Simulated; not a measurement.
# SiNH5 (singlet): B3LYP, r2SCAN0, wB97X-V over a scan of the distance N1–H4 along a hydrogen transfer, cc-pVDZ, part 2 of 3

Gaussian basis; cc-pVDZ, all electrons in the functionals. Earlier steps stand in the parts before.

## Step 14: r2SCAN0, 1.207 Å

File in.yaml:

```yaml
crystal:
  periodic: [false, false, false]
  atoms:
    - {symbol: N, position_ang: [-2.040849, 0.025300, -0.018825]}
    - {symbol: H, position_ang: [-2.338129, 0.993134, -0.018825]}
    - {symbol: H, position_ang: [-2.338129, -0.376999, 0.861435]}
    - {symbol: H, position_ang: [-0.833849, 0.025300, -0.018825]}
    - {symbol: Si, position_ang: [1.093151, 0.025300, -0.018825]}
    - {symbol: H, position_ang: [1.705331, -0.848984, 1.071187]}
    - {symbol: H, position_ang: [1.705331, -0.848984, -1.108837]}
basis:
  gaussian: {orbitals: cc-pVDZ}
magnetization: {spin_polarized: true, initial_magnetization: 0}
hamiltonian: {xc: {name: r2SCAN0}}
```

Run with:

```sh
$ dft run in.yaml --threads 1 --pin off --events-out ev --progress --plain --max-ram 2393MiB
```

What it wrote, shortened:

```text
Functional definition: r2SCAN0
  name "r2SCAN0"
  cite "Bursch, Neugebauer, Ehlert & Grimme, J. Chem. Phys. 156, 134105 (2022) doi:10.1063/5.0086040"
  cite "Furness, Kaplan, Ning, Perdew & Sun, J. Phys. Chem. Lett. 11, 8208 (2020) doi:10.1021/acs.jpclett.0c02405"
  cite "Furness, Kaplan, Ning, Perdew & Sun, J. Phys. Chem. Lett. 11, 9248 (2020) doi:10.1021/acs.jpclett.0c03077"
  parent r2scan
[...]
537 factors; integrals over basis functions are off by at most 1.3e-3 eV
[...]
mean field -9443.87878869 eV, -347.0561441933 hartree, gradient 2.3e-5 eV, S^2 0.269441; 3 other end points of the search recorded, 0 dependent functions left out
reference -9443.87879710 eV, -347.0561445025 hartree; 13, 13 occupied and 44, 44 virtual orbitals, 537 factors
Total energy: -9443.87879710 eV, -347.0561445025 hartree
```

Run time: 13 s. Hardware: 1 thread of Intel Xeon Platinum 8488C, shared host.

From the report: ⟨S²⟩ of the determinant 0.269 (pure singlet: 0.00).

From 1.012 Å: +0.490 eV.

## Step 15: r2SCAN0, 1.305 Å

File in.yaml:

```yaml
crystal:
  periodic: [false, false, false]
  atoms:
    - {symbol: N, position_ang: [-2.042945, 0.025300, -0.018825]}
    - {symbol: H, position_ang: [-2.340225, 0.993134, -0.018825]}
    - {symbol: H, position_ang: [-2.340224, -0.376999, 0.861435]}
    - {symbol: H, position_ang: [-0.737945, 0.025300, -0.018825]}
    - {symbol: Si, position_ang: [1.091055, 0.025300, -0.018825]}
    - {symbol: H, position_ang: [1.703235, -0.848984, 1.071187]}
    - {symbol: H, position_ang: [1.703235, -0.848984, -1.108837]}
basis:
  gaussian: {orbitals: cc-pVDZ}
magnetization: {spin_polarized: true, initial_magnetization: 0}
hamiltonian: {xc: {name: r2SCAN0}}
```

Same command.

What it wrote, shortened:

```text
Functional definition: r2SCAN0
  name "r2SCAN0"
  cite "Bursch, Neugebauer, Ehlert & Grimme, J. Chem. Phys. 156, 134105 (2022) doi:10.1063/5.0086040"
  cite "Furness, Kaplan, Ning, Perdew & Sun, J. Phys. Chem. Lett. 11, 8208 (2020) doi:10.1021/acs.jpclett.0c02405"
  cite "Furness, Kaplan, Ning, Perdew & Sun, J. Phys. Chem. Lett. 11, 9248 (2020) doi:10.1021/acs.jpclett.0c03077"
  parent r2scan
[...]
537 factors; integrals over basis functions are off by at most 1.3e-3 eV
[...]
mean field -9443.50407433 eV, -347.0423736948 hartree, gradient 3.0e-5 eV, S^2 0.433457; 3 other end points of the search recorded, 0 dependent functions left out
reference -9443.50408278 eV, -347.0423740053 hartree; 13, 13 occupied and 44, 44 virtual orbitals, 537 factors
Total energy: -9443.50408278 eV, -347.0423740053 hartree
```

It took 12 s on 1 thread of Intel Xeon Platinum 8488C, shared host.

From the report: ⟨S²⟩ of the determinant 0.433 (pure singlet: 0.00).

From 1.012 Å: +0.865 eV.

## Step 16: r2SCAN0, 1.402 Å

File in.yaml:

```yaml
crystal:
  periodic: [false, false, false]
  atoms:
    - {symbol: N, position_ang: [-2.045020, 0.025300, -0.018825]}
    - {symbol: H, position_ang: [-2.342299, 0.993134, -0.018825]}
    - {symbol: H, position_ang: [-2.342299, -0.376999, 0.861435]}
    - {symbol: H, position_ang: [-0.643020, 0.025300, -0.018825]}
    - {symbol: Si, position_ang: [1.088980, 0.025300, -0.018825]}
    - {symbol: H, position_ang: [1.701161, -0.848984, 1.071187]}
    - {symbol: H, position_ang: [1.701161, -0.848984, -1.108837]}
basis:
  gaussian: {orbitals: cc-pVDZ}
magnetization: {spin_polarized: true, initial_magnetization: 0}
hamiltonian: {xc: {name: r2SCAN0}}
```

Same command.

What it wrote, shortened:

```text
Functional definition: r2SCAN0
  name "r2SCAN0"
  cite "Bursch, Neugebauer, Ehlert & Grimme, J. Chem. Phys. 156, 134105 (2022) doi:10.1063/5.0086040"
  cite "Furness, Kaplan, Ning, Perdew & Sun, J. Phys. Chem. Lett. 11, 8208 (2020) doi:10.1021/acs.jpclett.0c02405"
  cite "Furness, Kaplan, Ning, Perdew & Sun, J. Phys. Chem. Lett. 11, 9248 (2020) doi:10.1021/acs.jpclett.0c03077"
  parent r2scan
[...]
536 factors; integrals over basis functions are off by at most 1.4e-3 eV
[...]
mean field -9443.22490567 eV, -347.0321144355 hartree, gradient 1.3e-5 eV, S^2 0.639030; 3 other end points of the search recorded, 0 dependent functions left out
reference -9443.22491414 eV, -347.0321147471 hartree; 13, 13 occupied and 44, 44 virtual orbitals, 536 factors
Total energy: -9443.22491414 eV, -347.0321147471 hartree
```

Wall time 14 s (1 thread of Intel Xeon Platinum 8488C, shared host).

From the report: ⟨S²⟩ of the determinant 0.639 (pure singlet: 0.00). The determinant is far from a pure spin state, so its energy mixes those of several spin states (harmless only where they are near-degenerate, as at dissociation).

From 1.012 Å: +1.144 eV.

## Step 17: r2SCAN0, 1.499 Å

File in.yaml:

```yaml
crystal:
  periodic: [false, false, false]
  atoms:
    - {symbol: N, position_ang: [-2.047094, 0.025300, -0.018825]}
    - {symbol: H, position_ang: [-2.344374, 0.993134, -0.018825]}
    - {symbol: H, position_ang: [-2.344373, -0.376999, 0.861435]}
    - {symbol: H, position_ang: [-0.548094, 0.025300, -0.018825]}
    - {symbol: Si, position_ang: [1.086906, 0.025300, -0.018825]}
    - {symbol: H, position_ang: [1.699086, -0.848984, 1.071187]}
    - {symbol: H, position_ang: [1.699086, -0.848984, -1.108837]}
basis:
  gaussian: {orbitals: cc-pVDZ}
magnetization: {spin_polarized: true, initial_magnetization: 0}
hamiltonian: {xc: {name: r2SCAN0}}
```

Launched as before.

What it wrote, shortened:

```text
Functional definition: r2SCAN0
  name "r2SCAN0"
  cite "Bursch, Neugebauer, Ehlert & Grimme, J. Chem. Phys. 156, 134105 (2022) doi:10.1063/5.0086040"
  cite "Furness, Kaplan, Ning, Perdew & Sun, J. Phys. Chem. Lett. 11, 8208 (2020) doi:10.1021/acs.jpclett.0c02405"
  cite "Furness, Kaplan, Ning, Perdew & Sun, J. Phys. Chem. Lett. 11, 9248 (2020) doi:10.1021/acs.jpclett.0c03077"
  parent r2scan
[...]
537 factors; integrals over basis functions are off by at most 1.4e-3 eV
[...]
mean field -9443.07853099 eV, -347.0267352655 hartree, gradient 2.6e-5 eV, S^2 0.794070; 3 other end points of the search recorded, 0 dependent functions left out
reference -9443.07853950 eV, -347.0267355780 hartree; 13, 13 occupied and 44, 44 virtual orbitals, 537 factors
Total energy: -9443.07853950 eV, -347.0267355780 hartree
```

Run time: 14 s. Hardware: 1 thread of Intel Xeon Platinum 8488C, shared host.

From the report: ⟨S²⟩ of the determinant 0.794 (pure singlet: 0.00). The determinant is far from a pure spin state, so its energy mixes those of several spin states (harmless only where they are near-degenerate, as at dissociation).

From 1.012 Å: +1.290 eV.

## Step 18: r2SCAN0, 1.597 Å

File in.yaml:

```yaml
crystal:
  periodic: [false, false, false]
  atoms:
    - {symbol: N, position_ang: [-2.049190, 0.025300, -0.018825]}
    - {symbol: H, position_ang: [-2.346470, 0.993134, -0.018825]}
    - {symbol: H, position_ang: [-2.346469, -0.376999, 0.861435]}
    - {symbol: H, position_ang: [-0.452190, 0.025300, -0.018825]}
    - {symbol: Si, position_ang: [1.084810, 0.025300, -0.018825]}
    - {symbol: H, position_ang: [1.696991, -0.848984, 1.071187]}
    - {symbol: H, position_ang: [1.696991, -0.848984, -1.108837]}
basis:
  gaussian: {orbitals: cc-pVDZ}
magnetization: {spin_polarized: true, initial_magnetization: 0}
hamiltonian: {xc: {name: r2SCAN0}}
```

Launched as before.

What it wrote, shortened:

```text
Functional definition: r2SCAN0
  name "r2SCAN0"
  cite "Bursch, Neugebauer, Ehlert & Grimme, J. Chem. Phys. 156, 134105 (2022) doi:10.1063/5.0086040"
  cite "Furness, Kaplan, Ning, Perdew & Sun, J. Phys. Chem. Lett. 11, 8208 (2020) doi:10.1021/acs.jpclett.0c02405"
  cite "Furness, Kaplan, Ning, Perdew & Sun, J. Phys. Chem. Lett. 11, 9248 (2020) doi:10.1021/acs.jpclett.0c03077"
  parent r2scan
[...]
537 factors; integrals over basis functions are off by at most 1.2e-3 eV
[...]
mean field -9443.00301278 eV, -347.0239600224 hartree, gradient 1.5e-5 eV, S^2 0.885366; 3 other end points of the search recorded, 0 dependent functions left out
reference -9443.00302131 eV, -347.0239603359 hartree; 13, 13 occupied and 44, 44 virtual orbitals, 537 factors
Total energy: -9443.00302131 eV, -347.0239603359 hartree
```

Run time: 13 s. Hardware: 1 thread of Intel Xeon Platinum 8488C, shared host.

From the report: ⟨S²⟩ of the determinant 0.885 (pure singlet: 0.00). The determinant is far from a pure spin state, so its energy mixes those of several spin states (harmless only where they are near-degenerate, as at dissociation).

From 1.012 Å: +1.366 eV.

## Step 19: r2SCAN0, 1.694 Å

File in.yaml:

```yaml
crystal:
  periodic: [false, false, false]
  atoms:
    - {symbol: N, position_ang: [-2.051264, 0.025300, -0.018825]}
    - {symbol: H, position_ang: [-2.348544, 0.993134, -0.018825]}
    - {symbol: H, position_ang: [-2.348543, -0.376999, 0.861435]}
    - {symbol: H, position_ang: [-0.357264, 0.025300, -0.018825]}
    - {symbol: Si, position_ang: [1.082736, 0.025300, -0.018825]}
    - {symbol: H, position_ang: [1.694916, -0.848984, 1.071187]}
    - {symbol: H, position_ang: [1.694916, -0.848984, -1.108837]}
basis:
  gaussian: {orbitals: cc-pVDZ}
magnetization: {spin_polarized: true, initial_magnetization: 0}
hamiltonian: {xc: {name: r2SCAN0}}
```

The command is unchanged.

What it wrote, shortened:

```text
Functional definition: r2SCAN0
  name "r2SCAN0"
  cite "Bursch, Neugebauer, Ehlert & Grimme, J. Chem. Phys. 156, 134105 (2022) doi:10.1063/5.0086040"
  cite "Furness, Kaplan, Ning, Perdew & Sun, J. Phys. Chem. Lett. 11, 8208 (2020) doi:10.1021/acs.jpclett.0c02405"
  cite "Furness, Kaplan, Ning, Perdew & Sun, J. Phys. Chem. Lett. 11, 9248 (2020) doi:10.1021/acs.jpclett.0c03077"
  parent r2scan
[...]
535 factors; integrals over basis functions are off by at most 1.3e-3 eV
[...]
mean field -9442.89595517 eV, -347.0200257277 hartree, gradient 7.5e-5 eV, S^2 0.935732; 3 other end points of the search recorded, 0 dependent functions left out
reference -9442.89596373 eV, -347.0200260422 hartree; 13, 13 occupied and 44, 44 virtual orbitals, 535 factors
Total energy: -9442.89596373 eV, -347.0200260422 hartree
```

Run time: 13 s. Hardware: 1 thread of Intel Xeon Platinum 8488C, shared host.

From the report: ⟨S²⟩ of the determinant 0.936 (pure singlet: 0.00). The determinant is far from a pure spin state, so its energy mixes those of several spin states (harmless only where they are near-degenerate, as at dissociation).

From 1.012 Å: +1.473 eV.

## Step 20: wB97X-V, 0.942 Å

File in.yaml:

```yaml
crystal:
  periodic: [false, false, false]
  atoms:
    - {symbol: N, position_ang: [-2.035182, 0.025300, -0.018825]}
    - {symbol: H, position_ang: [-2.332462, 0.993134, -0.018825]}
    - {symbol: H, position_ang: [-2.332461, -0.376999, 0.861435]}
    - {symbol: H, position_ang: [-1.093182, 0.025300, -0.018825]}
    - {symbol: Si, position_ang: [1.098818, 0.025300, -0.018825]}
    - {symbol: H, position_ang: [1.710998, -0.848984, 1.071187]}
    - {symbol: H, position_ang: [1.710998, -0.848984, -1.108837]}
basis:
  gaussian: {orbitals: cc-pVDZ}
magnetization: {spin_polarized: true, initial_magnetization: 0}
hamiltonian: {xc: {name: wB97X-V}}
```

The command is unchanged.

What it wrote, shortened:

```text
Functional definition: wB97X-V
  name "wB97X-V"
  cite "Mardirossian & Head-Gordon, Phys. Chem. Chem. Phys. 16, 9904 (2014) doi:10.1039/C3CP54374A"
  cite "Becke, J. Chem. Phys. 107, 8554 (1997) doi:10.1063/1.475007"
  cite "Vydrov & Van Voorhis, J. Chem. Phys. 133, 244103 (2010) doi:10.1063/1.3521275"
[...]
      + integral(e_c_pw_opposite_spin*poly(b97_u_opposite, cos0, cos1)) + vv10(b, c)
534 factors; integrals over basis functions are off by at most 1.3e-3 eV
193 factors; integrals over basis functions are off by at most 1.1e-5 eV
[...]
mean field -9444.39286708 eV, -347.0750362259 hartree, gradient 1.4e-5 eV, S^2 0.000000; 1 other end points of the search recorded, 0 dependent functions left out
reference -9444.39286550 eV, -347.0750361679 hartree; 13, 13 occupied and 44, 44 virtual orbitals, 534 factors
Total energy: -9444.39286550 eV, -347.0750361679 hartree
```

Wall time 18 s (1 thread of Intel Xeon Platinum 8488C, shared host).

From the report: ⟨S²⟩ of the determinant 0.000 (pure singlet: 0.00).

## Step 21: wB97X-V, 1.012 Å

File in.yaml:

```yaml
crystal:
  periodic: [false, false, false]
  atoms:
    - {symbol: N, position_ang: [-2.036689, 0.025300, -0.018825]}
    - {symbol: H, position_ang: [-2.333969, 0.993134, -0.018825]}
    - {symbol: H, position_ang: [-2.333968, -0.376999, 0.861435]}
    - {symbol: H, position_ang: [-1.024229, 0.025300, -0.018825]}
    - {symbol: Si, position_ang: [1.097311, 0.025300, -0.018825]}
    - {symbol: H, position_ang: [1.709491, -0.848984, 1.071187]}
    - {symbol: H, position_ang: [1.709491, -0.848984, -1.108837]}
basis:
  gaussian: {orbitals: cc-pVDZ}
magnetization: {spin_polarized: true, initial_magnetization: 0}
hamiltonian: {xc: {name: wB97X-V}}
```

The command is unchanged.

What it wrote, shortened:

```text
Functional definition: wB97X-V
  name "wB97X-V"
  cite "Mardirossian & Head-Gordon, Phys. Chem. Chem. Phys. 16, 9904 (2014) doi:10.1039/C3CP54374A"
  cite "Becke, J. Chem. Phys. 107, 8554 (1997) doi:10.1063/1.475007"
  cite "Vydrov & Van Voorhis, J. Chem. Phys. 133, 244103 (2010) doi:10.1063/1.3521275"
[...]
      + integral(e_c_pw_opposite_spin*poly(b97_u_opposite, cos0, cos1)) + vv10(b, c)
534 factors; integrals over basis functions are off by at most 1.3e-3 eV
193 factors; integrals over basis functions are off by at most 1.1e-5 eV
[...]
mean field -9444.53292860 eV, -347.0801833919 hartree, gradient 1.3e-5 eV, S^2 0.000000; 1 other end points of the search recorded, 0 dependent functions left out
reference -9444.53292702 eV, -347.0801833338 hartree; 13, 13 occupied and 44, 44 virtual orbitals, 534 factors
Total energy: -9444.53292702 eV, -347.0801833338 hartree
```

It took 16 s on 1 thread of Intel Xeon Platinum 8488C, shared host.

From the report: ⟨S²⟩ of the determinant 0.000 (pure singlet: 0.00).

## Step 22: wB97X-V, 1.110 Å

File in.yaml:

```yaml
crystal:
  periodic: [false, false, false]
  atoms:
    - {symbol: N, position_ang: [-2.038775, 0.025300, -0.018825]}
    - {symbol: H, position_ang: [-2.336055, 0.993134, -0.018825]}
    - {symbol: H, position_ang: [-2.336054, -0.376999, 0.861435]}
    - {symbol: H, position_ang: [-0.928775, 0.025300, -0.018825]}
    - {symbol: Si, position_ang: [1.095225, 0.025300, -0.018825]}
    - {symbol: H, position_ang: [1.707405, -0.848984, 1.071187]}
    - {symbol: H, position_ang: [1.707405, -0.848984, -1.108837]}
basis:
  gaussian: {orbitals: cc-pVDZ}
magnetization: {spin_polarized: true, initial_magnetization: 0}
hamiltonian: {xc: {name: wB97X-V}}
```

Launched as before.

What it wrote, shortened:

```text
Functional definition: wB97X-V
  name "wB97X-V"
  cite "Mardirossian & Head-Gordon, Phys. Chem. Chem. Phys. 16, 9904 (2014) doi:10.1039/C3CP54374A"
  cite "Becke, J. Chem. Phys. 107, 8554 (1997) doi:10.1063/1.475007"
  cite "Vydrov & Van Voorhis, J. Chem. Phys. 133, 244103 (2010) doi:10.1063/1.3521275"
[...]
      + integral(e_c_pw_opposite_spin*poly(b97_u_opposite, cos0, cos1)) + vv10(b, c)
536 factors; integrals over basis functions are off by at most 1.3e-3 eV
193 factors; integrals over basis functions are off by at most 1.1e-5 eV
[...]
mean field -9444.36914812 eV, -347.0741645700 hartree, gradient 1.1e-5 eV, S^2 0.000000; 1 other end points of the search recorded, 0 dependent functions left out
reference -9444.36914654 eV, -347.0741645119 hartree; 13, 13 occupied and 44, 44 virtual orbitals, 536 factors
Total energy: -9444.36914654 eV, -347.0741645119 hartree
```

Run time: 19 s. Hardware: 1 thread of Intel Xeon Platinum 8488C, shared host.

From the report: ⟨S²⟩ of the determinant 0.000 (pure singlet: 0.00).

From 1.012 Å: +0.164 eV.

## Step 23: wB97X-V, 1.207 Å

File in.yaml:

```yaml
crystal:
  periodic: [false, false, false]
  atoms:
    - {symbol: N, position_ang: [-2.040849, 0.025300, -0.018825]}
    - {symbol: H, position_ang: [-2.338129, 0.993134, -0.018825]}
    - {symbol: H, position_ang: [-2.338129, -0.376999, 0.861435]}
    - {symbol: H, position_ang: [-0.833849, 0.025300, -0.018825]}
    - {symbol: Si, position_ang: [1.093151, 0.025300, -0.018825]}
    - {symbol: H, position_ang: [1.705331, -0.848984, 1.071187]}
    - {symbol: H, position_ang: [1.705331, -0.848984, -1.108837]}
basis:
  gaussian: {orbitals: cc-pVDZ}
magnetization: {spin_polarized: true, initial_magnetization: 0}
hamiltonian: {xc: {name: wB97X-V}}
```

Launched as before.

What it wrote, shortened:

```text
Functional definition: wB97X-V
  name "wB97X-V"
  cite "Mardirossian & Head-Gordon, Phys. Chem. Chem. Phys. 16, 9904 (2014) doi:10.1039/C3CP54374A"
  cite "Becke, J. Chem. Phys. 107, 8554 (1997) doi:10.1063/1.475007"
  cite "Vydrov & Van Voorhis, J. Chem. Phys. 133, 244103 (2010) doi:10.1063/1.3521275"
[...]
      + integral(e_c_pw_opposite_spin*poly(b97_u_opposite, cos0, cos1)) + vv10(b, c)
537 factors; integrals over basis functions are off by at most 1.3e-3 eV
193 factors; integrals over basis functions are off by at most 1.1e-5 eV
[...]
mean field -9443.98843239 eV, -347.0601735252 hartree, gradient 1.0e-5 eV, S^2 0.000000; 1 other end points of the search recorded, 0 dependent functions left out
reference -9443.98843081 eV, -347.0601734671 hartree; 13, 13 occupied and 44, 44 virtual orbitals, 537 factors
Total energy: -9443.98843081 eV, -347.0601734671 hartree
```

Wall time 20 s (1 thread of Intel Xeon Platinum 8488C, shared host).

From the report: ⟨S²⟩ of the determinant 0.000 (pure singlet: 0.00).

From 1.012 Å: +0.544 eV.

## Step 24: wB97X-V, 1.305 Å

File in.yaml:

```yaml
crystal:
  periodic: [false, false, false]
  atoms:
    - {symbol: N, position_ang: [-2.042945, 0.025300, -0.018825]}
    - {symbol: H, position_ang: [-2.340225, 0.993134, -0.018825]}
    - {symbol: H, position_ang: [-2.340224, -0.376999, 0.861435]}
    - {symbol: H, position_ang: [-0.737945, 0.025300, -0.018825]}
    - {symbol: Si, position_ang: [1.091055, 0.025300, -0.018825]}
    - {symbol: H, position_ang: [1.703235, -0.848984, 1.071187]}
    - {symbol: H, position_ang: [1.703235, -0.848984, -1.108837]}
basis:
  gaussian: {orbitals: cc-pVDZ}
magnetization: {spin_polarized: true, initial_magnetization: 0}
hamiltonian: {xc: {name: wB97X-V}}
```

Same command.

What it wrote, shortened:

```text
Functional definition: wB97X-V
  name "wB97X-V"
  cite "Mardirossian & Head-Gordon, Phys. Chem. Chem. Phys. 16, 9904 (2014) doi:10.1039/C3CP54374A"
  cite "Becke, J. Chem. Phys. 107, 8554 (1997) doi:10.1063/1.475007"
  cite "Vydrov & Van Voorhis, J. Chem. Phys. 133, 244103 (2010) doi:10.1063/1.3521275"
[...]
      + integral(e_c_pw_opposite_spin*poly(b97_u_opposite, cos0, cos1)) + vv10(b, c)
537 factors; integrals over basis functions are off by at most 1.3e-3 eV
193 factors; integrals over basis functions are off by at most 1.1e-5 eV
[...]
mean field -9443.52229896 eV, -347.0430434374 hartree, gradient 1.6e-5 eV, S^2 0.143872; 3 other end points of the search recorded, 0 dependent functions left out
reference -9443.52229752 eV, -347.0430433847 hartree; 13, 13 occupied and 44, 44 virtual orbitals, 537 factors
Total energy: -9443.52229752 eV, -347.0430433847 hartree
```

Run time: 30 s. Hardware: 1 thread of Intel Xeon Platinum 8488C, shared host.

From the report: ⟨S²⟩ of the determinant 0.144 (pure singlet: 0.00).

From 1.012 Å: +1.011 eV.

## Step 25: wB97X-V, 1.402 Å

File in.yaml:

```yaml
crystal:
  periodic: [false, false, false]
  atoms:
    - {symbol: N, position_ang: [-2.045020, 0.025300, -0.018825]}
    - {symbol: H, position_ang: [-2.342299, 0.993134, -0.018825]}
    - {symbol: H, position_ang: [-2.342299, -0.376999, 0.861435]}
    - {symbol: H, position_ang: [-0.643020, 0.025300, -0.018825]}
    - {symbol: Si, position_ang: [1.088980, 0.025300, -0.018825]}
    - {symbol: H, position_ang: [1.701161, -0.848984, 1.071187]}
    - {symbol: H, position_ang: [1.701161, -0.848984, -1.108837]}
basis:
  gaussian: {orbitals: cc-pVDZ}
magnetization: {spin_polarized: true, initial_magnetization: 0}
hamiltonian: {xc: {name: wB97X-V}}
```

The command is unchanged.

What it wrote, shortened:

```text
Functional definition: wB97X-V
  name "wB97X-V"
  cite "Mardirossian & Head-Gordon, Phys. Chem. Chem. Phys. 16, 9904 (2014) doi:10.1039/C3CP54374A"
  cite "Becke, J. Chem. Phys. 107, 8554 (1997) doi:10.1063/1.475007"
  cite "Vydrov & Van Voorhis, J. Chem. Phys. 133, 244103 (2010) doi:10.1063/1.3521275"
[...]
      + integral(e_c_pw_opposite_spin*poly(b97_u_opposite, cos0, cos1)) + vv10(b, c)
536 factors; integrals over basis functions are off by at most 1.4e-3 eV
193 factors; integrals over basis functions are off by at most 1.1e-5 eV
[...]
mean field -9443.13942766 eV, -347.0289731768 hartree, gradient 1.4e-5 eV, S^2 0.493160; 3 other end points of the search recorded, 0 dependent functions left out
reference -9443.13942640 eV, -347.0289731305 hartree; 13, 13 occupied and 44, 44 virtual orbitals, 536 factors
Total energy: -9443.13942640 eV, -347.0289731305 hartree
```

Wall time 23 s (1 thread of Intel Xeon Platinum 8488C, shared host).

From the report: ⟨S²⟩ of the determinant 0.493 (pure singlet: 0.00).

From 1.012 Å: +1.394 eV.

(Part 2 of 3 ends here.)
